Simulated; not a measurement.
# How hard is it to compress?

A short materials screen. Bulk modulus and its pressure derivative give the pressure that a small compression needs; a soft, simple solid makes a sensitive pressure gauge, a stiff one a good anvil or seat.

The reference row is MgO. Hydrostatic compression by 2 % of the volume (V₀/V = 1.0204), no change of phase.

Data:

Where the numbers come from: B₀, B₀′: r²SCAN, Birch–Murnaghan fit of energy against volume; volume per atom: r²SCAN, relaxed cell.

Definitions used: linear estimate = B₀ × compression; P = (B₀/B₀′)[(V₀/V)^B₀′ − 1]; modulus under load = B₀ + B₀′P; relative pressure = P/P_ref.

| crystal | B₀ (GPa) | B₀′ | V (Å³/atom) | measured B₀ (GPa) | linear estimate (GPa) | Murnaghan pressure (GPa) | modulus there (GPa) | pressure (relative) |
|---|---|---|---|---|---|---|---|---|
| Re3B (Cmcm, oS16) | 389 | 4.5 | 12.31 | – | 7.8 | 8.224 | 426 | 2.3 |
| MgO (rock salt), reference | 167 | 4.1 | 9.29 | 170 | 3.3 | 3.516 | 181 | 1.00 |
| Ge (diamond type) | 70.7 | 5.0 | 22.83 | 77.3 | 1.4 | 1.502 | 78.2 | 0.43 |
| Rh2Si (Pnma, oP12) | 231 | 5.7 | 13.13 | – | 4.6 | 4.944 | 259 | 1.41 |
| CoSi (P2₁3) | 244 | 4.8 | 10.52 | – | 4.9 | 5.174 | 269 | 1.47 |
| Y3Au2 (P4/mbm, tP10) | 77.2 | 4.3 | 25.26 | – | 1.5 | 1.629 | 84.2 | 0.46 |

Runs started from generated or typed cells of the structure named: MgO; Ge; CoSi. Not checked to be the ambient phase: Re3B (Cmcm, oS16); Y3Au2 (P4/mbm, tP10). No claim is made that these are known or stable phases: Rh2Si (Pnma, oP12). Of the phases: the Γ and L minima of Ge lie closer than these levels can tell, and the real crystal has its minimum at L. Run without spin polarisation: CoSi. Spin–orbit coupling is left out unless named.

Worked example:

For Re3B (Cmcm, oS16), step by step:

1. linear estimate: 389 × 2/100 = 7.8 GPa
2. P = (389/4.5) × (1.0204^4.5 − 1) = 8.224 GPa
3. modulus there: 389 + 4.5 × 8.224 = 426 GPa
4. relative pressure: 8.224/3.516 = 2.3

Arithmetic for MgO:

linear estimate: 167 × 2/100 = 3.3 GPa; P = (167/4.1) × (1.0204^4.1 − 1) = 3.516 GPa; modulus there: 167 + 4.1 × 3.516 = 181 GPa.

Result:

Ranking by relative pressure, highest first: Re3B (Cmcm, oS16) (2.3 ± 0.12), CoSi (1.47 ± 0.074) ≈ Rh2Si (Pnma, oP12) (1.41 ± 0.071), MgO (1.00 ± 0.050), Y3Au2 (P4/mbm, tP10) (0.46 ± 0.023) ≈ Ge (0.43 ± 0.021). The ± follows from allowances picked for this note (B₀ 5 %, B₀′ 0.4), carried to first order and added in quadrature, each row's own inputs moving alone; ≈ joins neighbours closer than their two ± added in quadrature. At the edge of that rule, so that a last digit could turn the call: Ge and Y3Au2 (P4/mbm, tP10).

The usual expectation is that B₀ falls with volume per atom (a modulus is an energy per volume, so compact lattices are stiff). These rows show that weakly (rank correlation −0.54 over 6 rows); without MgO it is −0.80.

B₀, computed minus measured: MgO −2 %, Ge −9 %.

Caveats:

B₀′ is the least certain number of such a fit, often by half a unit. Where several phases of a formula are at hand, those over 0.1 eV/atom above the lowest were not drawn (by r²SCAN where it compared them, else by the largest value; a layered or molecular lowest phase counts only with a dispersion term); other phases could lie lower still. Rows are perfect crystals in the structures named, stable or not; films, defects and interfaces will differ. The rows are a sample and no shortlist: familiar crystals first, some related and some not, whatever their agreement with measurement; tables with many equal figures were not kept. Limits of the draw: no layered crystals, B₀′ of 2 to 8; no unfamiliar magnets, and cubic perovskites only if shown or known to be stable. As a rule kept out of such tables: 4f compounds, open-shell compounds run without a Hubbard term, cells found unstable in the tests at hand, cells close to a higher symmetry, and runs set to a pressure or over 12 % in volume from the crystal's fullest run. A dash marks a value that is not given here.

A measured value of the kinds listed is shown where the reference table holds a checked lead value of that kind for the structure, not marked there as doubtful, approximate or recalled, whatever its agreement with ours; values from the Materials Project, the COD, web pages and sources after 2024 are not used, and direct gaps only where our runs find the gap direct. Measured values: MgO B₀ (static lattice; 0 K value with the zero-point phonon effect removed), as given in Mejia-Rodriguez et al. 2018, arXiv:1807.09216. Ge B₀ (static lattice; low-temperature value with the zero-point effect removed), as given in arXiv:2110.11888.
